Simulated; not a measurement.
An input meant for (H3Si)2O (Si₂OH₆) (charge 0, singlet).

```yaml
crystal:
  periodic: [false, false, false]
  atoms:
    - {symbol: Si, position_ang: [-0.894926, -1.220996, 0.611306]}
    - {symbol: H, position_ang: [-1.146314, -0.525176, 1.937602]}
    - {symbol: H, position_ang: [-0.599762, -2.497774, 0.587775]}
    - {symbol: H, position_ang: [-2.022333, -0.730735, -0.019568]}
    - {symbol: O, position_ang: [0.426114, -0.360443, -0.119653]}
    - {symbol: Si, position_ang: [0.810126, 1.146621, -0.384290]}
    - {symbol: H, position_ang: [2.331119, 0.458995, -0.966476]}
    - {symbol: H, position_ang: [0.098038, 1.549007, -1.635932]}
    - {symbol: H, position_ang: [1.037999, 2.139382, 0.489021]}
basis:
  gaussian: {orbitals: "6-31++G**"}
hamiltonian: {xc: {name: wB97X-V}}
scf: {omitted_lower_state_checks: [starts]}
relax: {f_tol: 0.001, max_steps: 1}
output: {forces: true}
```

```sh
$ dft run in.yaml --threads 4 --pin off --events-out ev --progress --plain --max-ram 3916MiB
```

Output, abridged:

```
Functional definition: wB97X-V
  name "wB97X-V"
  cite "Mardirossian & Head-Gordon, Phys. Chem. Chem. Phys. 16, 9904 (2014) doi:10.1039/C3CP54374A"
  cite "Becke, J. Chem. Phys. 107, 8554 (1997) doi:10.1063/1.475007"
  cite "Vydrov & Van Voorhis, J. Chem. Phys. 133, 244103 (2010) doi:10.1063/1.3521275"
  parameter omega = 0.3/bohr
  parameter cx = 0.167
  parameter cx1 = 0.603
  parameter cx2 = 1.194
  parameter css0 = 0.556
  parameter css1 = -0.257
  parameter cos0 = 1.219
  parameter cos1 = -1.850
  parameter b = 6.0
  parameter c = 0.01
  exchange = spin_sum(e_x_unif_sr(omega)*poly(b97_u_x, 1 - cx, cx1, cx2)) + cx*exact_x_sr(omega) + exact_x_lr(omega)
  correlation = spin_sum(e_c_pw_same_spin*poly(b97_u_same, css0, css1))
      + integral(e_c_pw_opposite_spin*poly(b97_u_opposite, cos0, cos1)) + vv10(b, c)
these checks for a lower state are left out or cut short: starts
958 factors; integrals over basis functions are off by at most 2.7e-4 eV
336 factors; integrals over basis functions are off by at most 6.7e-7 eV
mean field evaluation 1: about -17891.1490 eV, gradient 4.9e1 eV
mean field evaluation 2: about -17888.8965 eV, gradient 6.2e1 eV
mean field evaluation 4: about -17895.4038 eV, gradient 3.3e-1 eV
mean field evaluation 8: about -17895.4193 eV, gradient 2.0e-2 eV
mean field evaluation 16: about -17895.4193 eV, gradient 1.6e-5 eV
mean field -17895.41928202 eV, -657.6445286635 hartree, gradient 1.6e-5 eV, S^2 0.000000; 0 other end points of the search recorded, 0 dependent functions left out
the calculation of the forces begins
reference -17895.41927719 eV, -657.6445284860 hartree; 21, 21 occupied and 80, 80 virtual orbitals, 958 factors
relax step   1: F+E_penalty+E_count = -17895.41928202 eV  Δ(F+E_penalty+E_count) = +0.000e0 eV  max|allowed force component| = 6.027e0 eV/Å  Δτ_max = 0.0000 Å  (25 SCF iters, accepted)
Error: geometry relaxation did not converge after 1 steps: max|allowed force component| = 6.03e0 eV/Å (threshold 1.0e-3). Raise `relax.max_steps` over both its present limit and 1, loosen `relax.f_tol`, or start from a geometry closer to equilibrium. Where this run's directory can be resumed (`checkpoint.write`), a resume goes on for up to `relax.max_steps` more
```

In this input the relaxation is allowed too few steps for its threshold. The SCF steps converged, but the relaxation ran out of steps.

Cost: the calculation behind this (9 atoms in its input) lasted 5 s of wall time on 4 threads of Intel Xeon Platinum 8259CL. The host was shared, and the program was a development build.
